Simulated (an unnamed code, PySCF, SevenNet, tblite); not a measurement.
# How well does each level of theory give the lattice parameter a of rock-salt MgSe?

Reference value: 5.46 Å (measured, room temperature, not corrected to a static lattice; as tabulated in Lucero et al. (2012), arXiv:1111.4515).

### Question
What do GFN2-xTB, SevenNet-0, PBE, PBE-D3(BJ), r²SCAN+rVV10, HSE06, MP2 give, and how far is each from the reference?

### Answer

| level (code) | value (Å) | difference (%) |
|---|---|---|
| GFN2-xTB (tblite) | 5.660 | +3.66 |
| SevenNet-0 | 5.513 | +0.97 |
| PBE (unnamed code) | 5.508 | +0.88 |
| PBE-D3(BJ) (unnamed code) | 5.424 | -0.66 |
| r²SCAN+rVV10 (unnamed code) | 5.454 | -0.11 |
| HSE06 (unnamed code) | 5.465 | +0.09 |
| MP2 (PySCF) | 5.426 ± 0.02 | -0.62 |

The reference is not for a static lattice or low temperature, so close values are not ranked against it. Off by more than 1.25 %, or 1.75 % on the side where a correction would as a rule narrow the miss (bounds picked here): GFN2-xTB (+3.66 %).

The reference isn't brought to a static lattice, while the calculations are for one, so the differences are not the levels' errors alone. A static lattice is as a rule a little smaller than the measured one.  A ± on a computed value is a rough bar: the spread of its extrapolation, a floor set from checks against published values, or a statistical error. GFN2-xTB: the method was fitted mainly to molecules. GFN2-xTB: the run uses a supercell at the zone centre in place of a k mesh. Cutoffs and k meshes differ between the levels. The unnamed code's density-functional and Hartree–Fock values are scalar-relativistic unless marked +SOC, with PAW data made under PBE.

Machine-learned potentials (SevenNet-0) are trained on DFT data: a solid inside that data is no test of them.

Differences are worked out from the printed values.

The unnamed code is a first-principles code.
